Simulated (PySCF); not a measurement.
# CHN: geometry, electronic excitations

Aim: predict the electronic excitations of CHN (`C#N`).

Programs: PySCF 2.14.0, with density-fitted response routines of our own. Each step states its level of theory. These are calculated values for one molecule in the gas phase, unless marked as measured. Atoms are numbered from 0 throughout.

### 1 The starting structure

3 atoms, charge 0, multiplicity 1; geometry from: MMFF94s.

Bonds of the start (Å): C0–N1 1.16, C0–H2 1.07.

### 2 Optimising the geometry at PBE0-D3(BJ)/def2-SVP

What the job is given:

```
{"job": {"xc": "PBE0", "basis": "def2-SVP", "d3": "d3bj", "grid": 1, "kind": "geom"}, "charge": 0, "multiplicity": 1}
C     -0.031663    -0.000475     0.000000
N      1.128206     0.016922     0.000000
H     -1.096543    -0.016447     0.000000
```

**Question.** This job is followed by: TDDFT PBE0/6-31+G*, vertical, gas phase, core orbitals frozen in the response. What will the session give for the following? point group; rotational constants (main isotopes); lowest singlet (PBE0/6-31+G*); brightest single state of those computed; lowest triplet.

As calculated:

| quantity | value |
| --- | --- |
| point group | C∞v |
| rotational constants (main isotopes) | 44.30, 44.30 GHz |
| lowest singlet (PBE0/6-31+G*) | 7.85 eV (158 nm), f = 0.000 |
| brightest single state of those computed | state 8, 10.02 eV, f = 0.114 |
| lowest triplet | 6.23 eV |

**Reading.** Over 4 steps the energy fell by 0.007 eV; of the close pairs, C0–H2 changed most, 1.065 to 1.079 Å. The lowest computed singlet (7.85 eV) lies 1.37 eV from the lowest measured one (6.48 eV): they may be different states (doubly excited ones can't be computed here), or differ by the method's error or as vertical against adiabatic energies. The lowest singlet, at 7.85 eV, is HOMO→LUMO 0.47, HOMO−1→LUMO+1 0.47 and is dark; of the 10 states computed, the strongest absorption comes from states 8 to 9 together at 10.02 eV. The lowest triplet lies 1.63 eV below the lowest singlet (triplets in Tamm-Dancoff, singlets in full TDDFT). The dipole moment, 3.10 D, compares with 2.98 D measured. The polarisability is 19 % below the measured 2.59 Å³.

**Sources of the measured values.**

From NIST CCCBDB Release 22 (SRD 101), experimental dipoles, for the gas: dipole moment 2.98 D.

NIST CCCBDB Release 22 (SRD 101), experimental polarizabilities reports, for the gas: polarisability 2.593 Å³.

Analytical gradients for NEO-TDDFT (2021), arXiv:2105.05191, experiment column reports, for the gas: excitation to 1A''(first) 6.48 eV.

Wall-clock times with 3 atoms in the input: TDDFT PBE0/6-31+G*, 0.7 s; PBE0-D3(BJ)/def2-SVP geometry optimisation, 2.5 s. They ran on one thread (processor not recorded). This isn't a like-for-like benchmark.
